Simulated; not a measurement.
# CHB (singlet): one geometry, many settings at a displaced geometry (v1), part 2 of 2

Gaussian basis; the settings change from run to run. Earlier steps stand in the parts before.

### 7 CCSDT/6-31++G**

File in.yaml:

```yaml
crystal:
  periodic: [false, false, false]
  atoms:
    - {symbol: B, position_ang: [-0.001574, 0.090727, 0.791483]}
    - {symbol: C, position_ang: [-0.002407, -0.130793, -0.587290]}
    - {symbol: H, position_ang: [0.045557, 0.585423, -1.491120]}
basis:
  gaussian: {orbitals: "6-31++G**"}
magnetization: {spin_polarized: false}
hamiltonian: {xc: {name: PBE}}
correlation: {method: ccsdt, electrons: outside_noble_gas}
```

Run with:

```sh
dft run in.yaml --threads 1 --pin off --events-out ev --progress --plain --max-ram 2393MiB
```

What it wrote:

```text
Functional definition: PBE
  name "PBE"
  cite "Perdew, Burke & Ernzerhof, Phys. Rev. Lett. 77, 3865 (1996) doi:10.1103/PhysRevLett.77.3865"
  parent pbe
  parameter kappa = 0.804
  parameter beta = 0.06672455060314922
  exchange = pbe_x(kappa = kappa, mu = beta*pi^2/3)
  correlation = pbe_c(beta = beta)
717 factors; integrals over basis functions are off by at most 2.1e-7 eV
mean field evaluation 1: about -1701.5995 eV, gradient 7.8e1 eV
mean field evaluation 2: about -1701.5970 eV, gradient 7.8e1 eV
mean field evaluation 4: about -1713.2534 eV, gradient 3.7e1 eV
mean field evaluation 8: about -1716.6875 eV, gradient 1.9e1 eV
mean field evaluation 16: about -1719.8902 eV, gradient 2.5e-5 eV
mean field evaluation 32: about -1718.6606 eV, gradient 2.6e0 eV
mean field evaluation 64: about -1717.9930 eV, gradient 1.1e1 eV
mean field evaluation 96: about -1719.8908 eV, gradient 2.6e-1 eV
mean field -1719.89016725 eV, -63.2047978630 hartree, gradient 5.7e-7 eV, S^2 0.000000; 8 other end points of the search recorded, 0 dependent functions left out; unrestricted orbitals would lower it
unrestricted determinant -1712.79440009 eV, -62.9440332294 hartree, S^2 1.2999
2 core orbitals not correlated: weight in the atoms' cores, before any rotation towards them, 1.000 or more for the frozen orbitals, at most 0.000 for the correlated occupied ones
reference -1709.86940369 eV, -62.8365415947 hartree; 4, 4 occupied and 38, 38 virtual orbitals, 717 factors
second order -6.85139292 eV of doubles, -0.34454445 eV of singles
cycle   1  -6.46324995 eV  change    7.2e-1 eV  update   1.6e-1
cycle   2  -7.13174303 eV  change   -6.7e-1 eV  update   1.2e-1
cycle   3  -7.73586100 eV  change   -6.0e-1 eV  update   5.6e-2
cycle   4  -7.79311402 eV  change   -5.7e-2 eV  update   3.2e-2
cycle   5  -7.79864900 eV  change   -5.5e-3 eV  update   2.1e-2
cycle   6  -7.85944920 eV  change   -6.1e-2 eV  update   1.2e-2
cycle   7  -7.87344671 eV  change   -1.4e-2 eV  update   7.6e-3
cycle   8  -7.86643603 eV  change    7.0e-3 eV  update   5.1e-3
cycle   9  -7.87042910 eV  change   -4.0e-3 eV  update   4.0e-3
cycle  10  -7.87691207 eV  change   -6.5e-3 eV  update   2.7e-3
cycle  11  -7.87562000 eV  change    1.3e-3 eV  update   1.4e-3
cycle  12  -7.87766509 eV  change   -2.0e-3 eV  update   8.6e-4
cycle  13  -7.87874401 eV  change   -1.1e-3 eV  update   5.5e-4
cycle  14  -7.88003405 eV  change   -1.3e-3 eV  update   3.4e-4
cycle  15  -7.87996582 eV  change    6.8e-5 eV  update   2.1e-4
cycle  16  -7.88013256 eV  change   -1.7e-4 eV  update   1.4e-4
cycle  17  -7.88008705 eV  change    4.6e-5 eV  update   7.7e-5
cycle  18  -7.88002617 eV  change    6.1e-5 eV  update   4.4e-5
cycle  19  -7.88011190 eV  change   -8.6e-5 eV  update   2.2e-5
cycle  20  -7.88013050 eV  change   -1.9e-5 eV  update   1.3e-5
cycle  21  -7.88015617 eV  change   -2.6e-5 eV  update   7.3e-6
cycle  22  -7.88015540 eV  change    7.7e-7 eV  update   3.4e-6
cycle  23  -7.88014686 eV  change    8.5e-6 eV  update   2.1e-6
cycle  24  -7.88014462 eV  change    2.2e-6 eV  update   1.3e-6
cycle  25  -7.88014611 eV  change   -1.5e-6 eV  update   6.9e-7
cycle  26  -7.88014658 eV  change   -4.7e-7 eV  update   3.5e-7
cycle  27  -7.88014728 eV  change   -7.0e-7 eV  update   2.1e-7
cycle  28  -7.88014732 eV  change   -4.2e-8 eV  update   1.4e-7
Total energy: -1717.74955102 eV, -63.1261316674 hartree
```

Wall time 6 s (1 thread of Arm Neoverse V1, shared host).

From the report: correlation -7.8801 eV; T1 0.026; largest double amplitude 0.41. The orbitals are Kohn-Sham ones, so correlation energy and T1 don't compare with those on Hartree-Fock orbitals.

### 8 CASSCF(10,6)/cc-pVDZ

File in.yaml:

```yaml
crystal:
  periodic: [false, false, false]
  atoms:
    - {symbol: B, position_ang: [-0.001574, 0.090727, 0.791483]}
    - {symbol: C, position_ang: [-0.002407, -0.130793, -0.587290]}
    - {symbol: H, position_ang: [0.045557, 0.585423, -1.491120]}
basis:
  gaussian: {orbitals: cc-pVDZ}
hamiltonian: {pseudopotentials: {relativity: scalar}}
correlation: {active_space: {window: {electrons: 10, orbitals: 6}, states: [{multiplicity: 1, weights: [0.5, 1, 1, 1]}, {multiplicity: 3, weights: [1]}]}}
```

Launched as before.

What it wrote:

```text
Functional definition: HF
  name "HF"
  cite "Fock, Z. Phys. 61, 126 (1930) doi:10.1007/BF01340294"
  parent pbe
  exchange = exact_x
  correlation = 0
595 factors; integrals over basis functions are off by at most 1.5e-7 eV
mean field evaluation 1: about -1708.3565 eV, gradient 2.5e1 eV
mean field evaluation 2: about -1708.3584 eV, gradient 2.5e1 eV
mean field evaluation 4: about -1710.8567 eV, gradient 3.2e0 eV
mean field evaluation 8: about -1711.1271 eV, gradient 3.8e-1 eV
mean field evaluation 16: about -1711.1446 eV, gradient 8.9e-1 eV
mean field evaluation 32: about -1711.1325 eV, gradient 1.2e-2 eV
mean field evaluation 64: about -1710.9033 eV, gradient 4.2e0 eV
mean field evaluation 96: about -1711.0076 eV, gradient 1.3e-6 eV
mean field -1711.17121848 eV, -62.8843824055 hartree, gradient 1.2e-6 eV, S^2 0.000000; 10 other end points of the search recorded, 0 dependent functions left out
reference -1711.17121848 eV, -62.8843824055 hartree; 6, 6 occupied and 27, 27 virtual orbitals, 595 factors
state -1712.40755945 eV, -62.9298170983 hartree
state -1712.10905849 eV, -62.9188473905 hartree
state -1710.97963120 eV, -62.8773417029 hartree
state -1710.28072505 eV, -62.8516573758 hartree
state -1712.84594711 eV, -62.9459275478 hartree
Total energy: -1711.64869813 eV, -62.9019294591 hartree
Relativity: scalar
```

Wall time 0.78 s (1 thread of Arm Neoverse V1, shared host).

From the report: 36 determinants; active occupations (of the averaged states) 2.00, 2.00, 2.00, 1.70, 1.40, 0.91.

### 9 BCCD(T) on RHF/cc-pVDZ

File in.yaml:

```yaml
crystal:
  periodic: [false, false, false]
  atoms:
    - {symbol: B, position_ang: [-0.001574, 0.090727, 0.791483]}
    - {symbol: C, position_ang: [-0.002407, -0.130793, -0.587290]}
    - {symbol: H, position_ang: [0.045557, 0.585423, -1.491120]}
basis:
  gaussian: {orbitals: cc-pVDZ}
magnetization: {spin_polarized: false}
correlation: {method: bccd_t, electrons: outside_noble_gas}
accuracy: high
```

Same command.

What it wrote:

```text
Functional definition: HF
  name "HF"
  cite "Fock, Z. Phys. 61, 126 (1930) doi:10.1007/BF01340294"
  parent pbe
  exchange = exact_x
  correlation = 0
680 factors; integrals over basis functions are off by at most 2.6e-9 eV
mean field evaluation 1: about -1707.7918 eV, gradient 2.5e1 eV
mean field evaluation 2: about -1707.7937 eV, gradient 2.5e1 eV
mean field evaluation 4: about -1710.2949 eV, gradient 3.2e0 eV
mean field evaluation 8: about -1710.5648 eV, gradient 3.8e-1 eV
mean field evaluation 16: about -1710.5716 eV, gradient 2.8e-8 eV
mean field evaluation 32: about -1710.2925 eV, gradient 3.2e0 eV
mean field evaluation 64: about -1710.4268 eV, gradient 1.5e0 eV
mean field evaluation 96: about -1710.0575 eV, gradient 6.1e0 eV
mean field evaluation 128: about -1710.5501 eV, gradient 3.2e-1 eV
mean field evaluation 160: about -1710.4370 eV, gradient 8.4e-1 eV
mean field evaluation 192: about -1710.4431 eV, gradient 1.1e-1 eV
mean field evaluation 224: about -1710.5716 eV, gradient 7.8e-2 eV
mean field -1710.60850420 eV, -62.8637030374 hartree, gradient 4.2e-8 eV, S^2 0.000000; 12 other end points of the search recorded, 0 dependent functions left out; unrestricted orbitals would lower it
mean field evaluation 256: about -1712.8539 eV, gradient 1.5e-2 eV
mean field evaluation 288: about -1710.5716 eV, gradient 2.8e-8 eV
mean field evaluation 320: about -1712.2935 eV, gradient 1.2e-2 eV
mean field evaluation 352: about -1712.8539 eV, gradient 1.5e-4 eV
mean field evaluation 384: about -1712.7649 eV, gradient 3.1e-1 eV
mean field evaluation 416: about -1712.7639 eV, gradient 4.8e-1 eV
mean field evaluation 448: about -1710.5921 eV, gradient 1.6e-1 eV
determinant -1710.60850420 eV, -62.8637030374 hartree, with singles and doubles -1717.07738794 eV, -63.1014301298 hartree
determinant -1710.57163224 eV, -62.8623480176 hartree, with singles and doubles -1717.27709865 eV, -63.1087693633 hartree
determinant -1710.44323586 eV, -62.8576295379 hartree, with singles and doubles -1715.73417102 eV, -63.0520678187 hartree
determinant -1708.22827471 eV, -62.7762312169 hartree, with singles and doubles -1716.01086855 eV, -63.0622362653 hartree
determinant -1710.60850420 eV, -62.8637030374 hartree, with singles and doubles -1717.28362525 eV, -63.1090092112 hartree
determinant -1710.57163224 eV, -62.8623480176 hartree, with singles and doubles -1717.28250810 eV, -63.1089681568 hartree
unrestricted determinant -1712.85393258 eV, -62.9462210084 hartree, S^2 1.2957
2 core orbitals not correlated: weight in the atoms' cores, before any rotation towards them, 1.000 or more for the frozen orbitals, at most 0.000 for the correlated occupied ones
reference -1710.57163224 eV, -62.8623480176 hartree; 4, 4 occupied and 27, 27 virtual orbitals, 680 factors
second order -5.50031443 eV of doubles, -0.00000000 eV of singles
cycle   1  -6.41926787 eV  change    2.9e-1 eV  update   1.3e-1
cycle   2  -6.63486475 eV  change   -2.2e-1 eV  update   6.8e-2
cycle   3  -6.66548808 eV  change   -3.1e-2 eV  update   1.7e-2
cycle   4  -6.64847913 eV  change    1.7e-2 eV  update   7.1e-3
cycle   5  -6.65154259 eV  change   -3.1e-3 eV  update   4.6e-3
cycle   6  -6.65469720 eV  change   -3.2e-3 eV  update   2.7e-3
cycle   7  -6.65682904 eV  change   -2.1e-3 eV  update   1.5e-3
cycle   8  -6.65746682 eV  change   -6.4e-4 eV  update   6.7e-4
cycle   9  -6.65858681 eV  change   -1.1e-3 eV  update   3.3e-4
cycle  10  -6.65909213 eV  change   -5.1e-4 eV  update   1.4e-4
cycle  11  -6.65929217 eV  change   -2.0e-4 eV  update   6.0e-5
cycle  12  -6.65936464 eV  change   -7.2e-5 eV  update   2.7e-5
cycle  13  -6.65935755 eV  change    7.1e-6 eV  update   1.1e-5
cycle  14  -6.65936571 eV  change   -8.2e-6 eV  update   4.0e-6
cycle  15  -6.65936513 eV  change    5.8e-7 eV  update   1.9e-6
cycle  16  -6.65936644 eV  change   -1.3e-6 eV  update   1.1e-6
cycle  17  -6.65936593 eV  change    5.2e-7 eV  update   6.0e-7
cycle  18  -6.65936496 eV  change    9.7e-7 eV  update   3.3e-7
cycle  19  -6.65936562 eV  change   -6.7e-7 eV  update   2.3e-7
cycle  20  -6.65936575 eV  change   -1.3e-7 eV  update   1.4e-7
cycle  21  -6.65936466 eV  change    1.1e-6 eV  update   2.1e-7
cycle  22  -6.65936469 eV  change   -2.8e-8 eV  update   1.1e-7
cycle  23  -6.65936447 eV  change    2.2e-7 eV  update   4.4e-8
cycle  24  -6.65936440 eV  change    7.1e-8 eV  update   1.5e-8
cycle  25  -6.65936441 eV  change   -1.3e-8 eV  update   7.8e-9
cycle  26  -6.65936443 eV  change   -1.7e-8 eV  update   4.6e-9
cycle  27  -6.65936443 eV  change   -1.3e-9 eV  update   1.5e-9
cycle  28  -6.65936443 eV  change   5.4e-10 eV  update  6.5e-10
perturbative correction -0.58368315 eV, -0.0214499603 hartree
Total energy: -1717.81467982 eV, -63.1285251067 hartree
```

Wall time 2.4 s (1 thread of Arm Neoverse V1, shared host).

From the report: correlation -7.2430 eV; largest double amplitude 0.32.

### 10 BCCD/pcseg-2

Edit in.yaml of step 9 so:

```diff
@@ -7,5 +7,6 @@
 basis:
-  gaussian: {orbitals: cc-pVDZ}
+  gaussian: {orbitals: pcseg-2}
 magnetization: {spin_polarized: false}
-correlation: {method: bccd_t, electrons: outside_noble_gas}
-accuracy: high
+hamiltonian: {xc: {name: B3LYP}}
+correlation: {method: bccd, electrons: outside_noble_gas, diis_vectors: 12}
+output: {forces: true}
```

The command is unchanged.

What it wrote:

```text
Functional definition: B3LYP
  name "B3LYP"
  cite "Stephens, Devlin, Chabalowski & Frisch, J. Phys. Chem. 98, 11623 (1994) doi:10.1021/j100096a001"
  cite "Becke, Phys. Rev. A 38, 3098 (1988) doi:10.1103/PhysRevA.38.3098"
  cite "Lee, Yang & Parr, Phys. Rev. B 37, 785 (1988) doi:10.1103/PhysRevB.37.785"
  cite "Vosko, Wilk & Nusair, Can. J. Phys. 58, 1200 (1980) doi:10.1139/p80-159"
  parameter a0 = 0.2
  parameter ax = 0.72
  parameter ac = 0.81
  exchange = (1 - a0 - ax)*slater_x + ax*b88_x + a0*exact_x
  correlation = (1 - ac)*vwn_rpa_c + ac*lyp_c
443 factors; integrals over basis functions are off by at most 8.1e-4 eV
mean field evaluation 1: about -1708.9910 eV, gradient 7.0e1 eV
mean field evaluation 2: about -1708.9950 eV, gradient 7.0e1 eV
mean field evaluation 4: about -1720.4688 eV, gradient 2.4e1 eV
mean field evaluation 8: about -1722.9487 eV, gradient 2.7e-1 eV
mean field evaluation 16: about -1722.9472 eV, gradient 7.5e-4 eV
mean field evaluation 32: about -1687.8814 eV, gradient 2.9e1 eV
mean field evaluation 64: about -1722.9146 eV, gradient 3.2e0 eV
mean field -1722.94721581 eV, -63.3171423253 hartree, gradient 3.5e-6 eV, S^2 0.000000; 4 other end points of the search recorded, 0 dependent functions left out; unrestricted orbitals would lower it
unrestricted determinant -1713.12192784 eV, -62.9560696522 hartree, S^2 1.2933
2 core orbitals not correlated: weight in the atoms' cores, before any rotation towards them, 1.000 or more for the frozen orbitals, at most 0.000 for the correlated occupied ones
reference -1710.37038269 eV, -62.8549522331 hartree; 4, 4 occupied and 68, 68 virtual orbitals, 443 factors
second order -7.48807234 eV of doubles, -0.29028262 eV of singles
cycle   1  -7.04816563 eV  change    7.2e-1 eV  update   1.6e-1
cycle   2  -7.50244379 eV  change   -4.5e-1 eV  update   9.7e-2
cycle   3  -7.67814880 eV  change   -1.8e-1 eV  update   4.7e-2
cycle   4  -7.79943146 eV  change   -1.2e-1 eV  update   2.9e-2
cycle   5  -7.81425539 eV  change   -1.5e-2 eV  update   1.2e-2
cycle   6  -7.82538956 eV  change   -1.1e-2 eV  update   5.1e-3
cycle   7  -7.82236047 eV  change    3.0e-3 eV  update   2.3e-3
cycle   8  -7.82328530 eV  change   -9.2e-4 eV  update   1.2e-3
cycle   9  -7.82383701 eV  change   -5.5e-4 eV  update   6.1e-4
cycle  10  -7.82353659 eV  change    3.0e-4 eV  update   3.0e-4
cycle  11  -7.82406593 eV  change   -5.3e-4 eV  update   1.4e-4
cycle  12  -7.82409088 eV  change   -2.5e-5 eV  update   6.0e-5
cycle  13  -7.82409235 eV  change   -1.5e-6 eV  update   2.7e-5
cycle  14  -7.82410871 eV  change   -1.6e-5 eV  update   1.7e-5
cycle  15  -7.82410196 eV  change    6.7e-6 eV  update   8.6e-6
cycle  16  -7.82410260 eV  change   -6.4e-7 eV  update   4.3e-6
cycle  17  -7.82410007 eV  change    2.5e-6 eV  update   1.9e-6
cycle  18  -7.82410133 eV  change   -1.3e-6 eV  update   5.9e-7
cycle  19  -7.82410163 eV  change   -3.0e-7 eV  update   2.4e-7
cycle  20  -7.82410183 eV  change   -2.0e-7 eV  update   9.9e-8
WARN: the results are in doubt because among natural orbitals full CI differs from the method by -0.114 eV
the calculation of the forces begins
Total energy: -1718.19448452 eV, -63.1424826720 hartree
Atom 0 at    -0.001574     0.090727     0.791483 Å, force     0.002952     0.003081    -0.329085 eV/Å
Atom 1 at    -0.002407    -0.130793    -0.587290 Å, force     0.087232     1.330008    -1.460923 eV/Å
Atom 2 at     0.045557     0.585423    -1.491120 Å, force    -0.090185    -1.333089     1.790008 eV/Å
Dipole moment:    -0.003321    -0.049201     0.065133 e Å
In doubt: among natural orbitals full CI differs from the method by -0.114 eV
```

It took 7 s on 1 thread of Arm Neoverse V1, shared host; peak memory 0.25 GiB.

From the report: correlation -7.8241 eV; largest double amplitude 0.29. The program marks this result as in doubt; its last lines say why.

### 11 The runs in one table

 † marks a result that the program doubts.

| level | correlated | functions | energy (eV) | time |
| --- | --- | --- | --- | --- |
| CCSD on RHF/STO-3G † | outside noble gas | 11 | -1692.4677 | 0.39 s |
| CCSDT(Q)/B/6-31G (on PBE orbitals) | valence | 20 | -1715.5213 | 3.5 s |
| CCSD/cc-pVDZ (on PBE0 orbitals) † | outside noble gas | 33 | -1717.2154 | 1.1 s |
| CCSD on RHF/cc-pVDZ † | valence | 33 | -1717.2825 | 1.4 s |
| BCCD(T) on RHF/cc-pVDZ | outside noble gas | 33 | -1717.8140 | 0.6 s |
| CCSDT/6-31++G** (on PBE orbitals) | outside noble gas | 44 | -1717.7496 | 6 s |
| CASSCF(10,6)/cc-pVDZ (mean of several states, relativity set) |  | 33 | -1711.6487 | 0.78 s |
| BCCD(T) on RHF/cc-pVDZ | outside noble gas | 33 | -1717.8147 | 2.4 s |
| BCCD/pcseg-2 (on B3LYP orbitals) † | outside noble gas | 74 | -1718.1945 | 7 s |

### 12 Results

This closing draws on all 2 parts.

| quantity | value |
| --- | --- |
| runs | 9 |
| quickest | CCSD on RHF/STO-3G †, 0.39 s |
| slowest | BCCD/pcseg-2 (on B3LYP orbitals) †, 7 s |

What this shows: Total energies in different bases, with other cores or another treatment of relativity can't be set against each other. BCCD/pcseg-2 (on B3LYP orbitals) † took 18 times as long as CCSD on RHF/STO-3G †; the jobs differ in more than the method.
